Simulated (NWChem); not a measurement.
# CH2ClF (chlorofluoromethane): M06-2X/aug-cc-pVDZ

What is the vertical electron affinity of CH2ClF (chlorofluoromethane) at M06-2X/aug-cc-pVDZ? 

The results are computed with NWChem 7.3.0.

3 further runs of the same task are left out: 3 set aside as unsound or not needed.

**Measured values to compare with.**

NIST CCCBDB quotes, for the gas: dipole moment 1.82 D.

The results are compared with them further down.

## Step 1: Starting point

CH2ClF: 5 atoms, total charge 0, spin state singlet. SMILES: `FCCl`. The shape is that of a PBE0-D4/def2-TZVP optimisation.

Bond lengths: F1–C2 1.355 Å, C2–Cl3 1.766 Å, C2–H4 1.089 Å, C2–H5 1.089 Å. Angles: F1–C2–Cl3 110.5°, F1–C2–H4 109.3°, F1–C2–H5 109.3°, Cl3–C2–H4 107.8°, Cl3–C2–H5 107.8°, H4–C2–H5 112.3°.

## Step 2: Energy and forces at M06-2X/aug-cc-pVDZ

struct.nw reads:

```
start struct
memory total 2200 mb
geometry units atomic noautosym nocenter noautoz
  F  -1.83388472  1.05922929  1.44847507
  C   0.15790551  0.16879034  0.10973640
  Cl -0.79929746 -2.32982444 -1.88606006
  H   1.57249780 -0.57183113  1.40894200
  H   0.90275996  1.67367374 -1.08107452
end
basis spherical bse
  * library aug-cc-pVDZ
end
dft
  xc m06-2x
  grid fine
  convergence energy 1e-08
  iterations 100
  mulliken
end
task dft gradient
```

Launch:

```bash
$ nwchem struct.nw > struct.out
```

The program printed:

```text
[...]
          Wavefunction type:  closed shell.
          No. of atoms     :     5
          No. of electrons :    34
[...]
          Charge           :     0
          Spin multiplicity:     1
[...]
          AO basis - number of functions:    91
[...]
              XC Information
              --------------
                       M06-2X Method XC Functional
                     Hartree-Fock (Exact) Exchange  0.540
                        M06-2X Exchange Functional  1.000
                      M06-2X Correlation Potential  1.000
[...]
 d= 0,ls=0.0,diis     1   -599.2216595101 -7.01D+02  1.13D-02  5.99D-01     2.4
[...]
 d= 0,ls=0.0,diis     9   -599.2944364548 -4.65D-09  5.60D-07  1.10D-09    16.3
         Total DFT energy =     -599.294436454789
      One electron energy =    -1029.037274566464
           Coulomb energy =      372.883267481752
    Exchange-Corr. energy =      -44.810318617377
 Nuclear repulsion energy =      101.669889247300
[...]
      Total Density - Mulliken Population Analysis
     ---------------------------------------------
    Atom       Charge   Shell Charges
 -----------   ------   -------------------------------------------------------
    1 F    9     9.36   2.00  0.89  1.04  0.08  3.32  1.93  0.07  0.00  0.02
    2 C    6     5.32   2.01  0.68  0.28  0.02  1.95  0.28 -0.03  0.13  0.00
    3 Cl  17    17.02   2.00  2.04  0.95  0.93  0.03  6.00  3.08  1.88  0.06  0.03  0.01
    4 H    1     1.15   0.77  0.37  0.01  0.02 -0.03
    5 H    1     1.15   0.77  0.37  0.01  0.02 -0.03
[...]
  wavefunction    = closed shell
                         DFT ENERGY GRADIENTS
    atom               coordinates                        gradient
                 x          y          z           x          y          z
   1 F      -1.833885   1.059229   1.448475    0.006155  -0.001574  -0.003075
   2 C       0.157906   0.168790   0.109736   -0.007303  -0.001716   0.000415
   3 Cl     -0.799297  -2.329824  -1.886060    0.002851   0.004408   0.003208
   4 H       1.572498  -0.571831   1.408942   -0.001362   0.001153  -0.002172
   5 H       0.902760   1.673674  -1.081075   -0.000341  -0.002271   0.001624
[...]
```

Run time: 30 s. Hardware: 1 thread of Intel Xeon 6975P-C (Granite Rapids), shared host; peak memory 0.12 GiB.

## Step 3: The doublet anion: a single-point energy at UM06-2X/aug-cc-pVDZ

work.nw reads:

```
start work
title "CH2ClF"
memory total 2200 mb
charge -1

geometry units au noautosym nocenter noautoz
F     -1.83388472     1.05922929     1.44847507
C      0.15790551     0.16879034     0.10973640
Cl    -0.79929746    -2.32982444    -1.88606006
H      1.57249780    -0.57183113     1.40894200
H      0.90275996     1.67367374    -1.08107452
end

basis spherical bse
* library aug-cc-pVDZ
end

dft
xc m06-2x
mult 2
grid fine
convergence energy 1e-08
maxiter 100
mulliken
noprint "final vectors analysis"
end

task dft energy
```

Launch:

```bash
$ nwchem work.nw > work.out
```

The program printed:

```text
[...]
          Wavefunction type:  spin polarized.
          No. of atoms     :     5
          No. of electrons :    35
[...]
          Charge           :    -1
          Spin multiplicity:     2
[...]
          AO basis - number of functions:    91
[...]
              XC Information
              --------------
                       M06-2X Method XC Functional
                     Hartree-Fock (Exact) Exchange  0.540
                        M06-2X Exchange Functional  1.000
                      M06-2X Correlation Potential  1.000
[...]
 d= 0,ls=0.0,diis     1   -598.9779703993 -7.01D+02  6.58D-01  5.67D-01     3.0
[...]
 d= 0,ls=0.0,diis    19   -599.2654136803 -8.08D-11  3.33D-06  2.34D-12    45.5
[...]
         Total DFT energy =     -599.265413680258
      One electron energy =    -1033.738942889513
           Coulomb energy =      377.695428354601
    Exchange-Corr. energy =      -44.891788392646
 Nuclear repulsion energy =      101.669889247300
[...]
      Total Density - Mulliken Population Analysis
     ---------------------------------------------
    Atom       Charge   Shell Charges
 -----------   ------   -------------------------------------------------------
    1 F    9     9.42   2.00  0.89  1.04  0.13  3.32  1.94  0.08  0.00  0.02
    2 C    6     3.40   2.01  0.69  0.18 -1.48  1.95  0.08 -0.13  0.13 -0.02
    3 Cl  17    17.15   2.00  2.04  0.95  0.93  0.06  6.00  3.09  1.89  0.13  0.03  0.02
    4 H    1     2.52   0.77  0.65  1.14  0.03 -0.07
    5 H    1     2.52   0.77  0.65  1.14  0.03 -0.07
[...]
      <S2> =      0.7504 (Exact =     0.7500)
[...]
```

Run time: 46 s. Hardware: 1 thread of Intel Xeon 6975P-C (Granite Rapids), shared host; peak memory 0.12 GiB.

## Step 4: Summary of results

At M06-2X/aug-cc-pVDZ:

| quantity | value |
| --- | --- |
| singlet CH2ClF: total energy | -599.29444 Eh |
| singlet CH2ClF: dipole moment | 1.87 D |
| singlet CH2ClF: HOMO energy | -10.24 eV |
| singlet CH2ClF: LUMO energy | -0.14 eV |
| singlet CH2ClF: HOMO–LUMO gap | 10.10 eV |
| singlet CH2ClF: largest force on an atom | 0.386 eV/Å |
| doublet anion: total energy | -599.26541 Eh |
| doublet anion: ⟨S²⟩ | 0.750 |
| vertical electron affinity (to the doublet anion) | -0.790 eV |

The anion lies 0.79 eV (18.2 kcal/mol) above the neutral: the electron isn't bound at this level, and such a value depends on the basis. The largest force (singlet CH2ClF) is 0.39 eV/Å: the shape isn't a stationary point for this species at this level. Mulliken charges (singlet CH2ClF) run from -0.36 on F1 to +0.68 on C2; in a basis this large or diffuse they mean little. At M06-2X/aug-cc-pVDZ: The measured dipole moment is 1.82 D (NIST CCCBDB); the computed value is 0.05 D (2.8 %) too high. Mulliken charges (doublet anion) run from -1.52 on H4 to +2.60 on C2; in a basis this large or diffuse they mean little.
